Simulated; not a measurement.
**BCO (doublet): trial inputs and their diagnosis at distance C1–B2 = 2.438 Å**

2 inputs are run for BCO (doublet) as typed; the log has to tell whether the result can be used and what must change.

Method: the settings change from run to run; program: unnamed code, Gaussian basis.

19 further runs of the same task are left out: 2 for a known fault of the program, 1 for a mislabelled method, 11 that didn't finish, 5 set aside as unsound or not needed.

### Step 1. The system

The geometry derives from a PBE0/def2-TZVP stationary point (not a proven minimum). One bond is set to the value named and the two fragments are kept rigid.

3 atoms, charge 0, spin multiplicity 2.

Atoms are counted from 1 here; the program's logs count them from 0.

Bond lengths: B2–O3 1.208 Å.

### Step 2. Input 1

in.yaml

```yaml
crystal:
  periodic: [false, false, false]
  atoms:
    - {symbol: C, position_ang: [0.000000, 0.000000, 2.027967]}
    - {symbol: B, position_ang: [0.000000, 0.000000, -0.410033]}
    - {symbol: O, position_ang: [0.000000, 0.000000, -1.617933]}
basis:
  gaussian: {orbitals: cc-pVDZ, fitting: {mean_field: def2-universal-jkfit}}
magnetization: {spin_polarized: false, initial_magnetization: 1}
correlation: {active_space: {window: {electrons: 3, orbitals: 3}, states: [{multiplicity: 2, irrep: T2g, weights: [1]}]}}
scf: {lower_state_search: light}
```

The run is started by

```sh
$ dft run in.yaml --threads 1 --pin off --events-out ev --progress --plain --max-ram 2393MiB
```

The log of the run:

```text
Functional definition: HF
  name "HF"
  cite "Fock, Z. Phys. 61, 126 (1930) doi:10.1007/BF01340294"
  parent pbe
  exchange = exact_x
  correlation = 0
227 factors; integrals over basis functions are off by at most 8.9e-2 eV
mean field evaluation 1: about -3726.5301 eV, gradient 4.6e1 eV
mean field evaluation 2: about -3708.0423 eV, gradient 8.5e1 eV
mean field evaluation 4: about -3733.1414 eV, gradient 5.4e0 eV
mean field evaluation 8: about -3733.2839 eV, gradient 4.4e-4 eV
mean field evaluation 16: about -3728.9622 eV, gradient 7.2e-1 eV
mean field evaluation 32: about -3733.1960 eV, gradient 4.0e0 eV
mean field -3733.28392497 eV, -137.1956537317 hartree, gradient 1.5e-6 eV, S^2 0.750000; 1 other end points of the search recorded, 0 dependent functions left out
reference -3733.28392497 eV, -137.1956537317 hartree; 10, 9 occupied and 32, 33 virtual orbitals, 227 factors
Error: the irrep T2g is not accepted for these orbitals, which take A1, B1, B2, A2, or 1 to 4
```

It took 0.3 s on 1 thread of Intel Xeon Platinum 8488C, shared host.

Diagnosis: The run stopped with an error. The symmetry label isn't in the molecule's group. To mend it, name an irrep that the log lists.

### Step 3. Input 2

in.yaml

```yaml
crystal:
  periodic: [false, false, false]
  atoms:
    - {symbol: C, position_ang: [0.000000, 0.000000, 2.027967]}
    - {symbol: B, position_ang: [0.000000, 0.000000, -0.410033]}
    - {symbol: O, position_ang: [0.000000, 0.000000, -1.617933]}
basis:
  gaussian: {orbitals: cc-pVDZ}
magnetization: {spin_polarized: false, initial_magnetization: 1}
hamiltonian: {pseudopotentials: {relativity: scalar}}
correlation: {method: mp2, frozen_orbitals: {C: 20}}
output: {forces: true}
```

The command is unchanged.

The log of the run:

```text
Functional definition: HF
  name "HF"
  cite "Fock, Z. Phys. 61, 126 (1930) doi:10.1007/BF01340294"
  parent pbe
  exchange = exact_x
  correlation = 0
Error: "frozen_orbitals" has no count for B
```

It took 0.06 s on 1 thread of Intel Xeon Platinum 8488C, shared host.

**Diagnosis.** The run was refused. The frozen-orbital counts are incomplete or too large. To mend it, leave frozen_orbitals out, or give each element a count that its core has.

### Step 4. How the runs ended

| input | level | ended | cause | time |
| --- | --- | --- | --- | --- |
| 1 | CASSCF(3,3)/cc-pVDZ | stopped by an error | the symmetry label isn't in the molecule's group | 0.3 s |
| 2 | MP2 on ROHF/cc-pVDZ | refused | the frozen-orbital counts are incomplete or too large | 0.06 s |

1 stopped by an error, 1 refused.
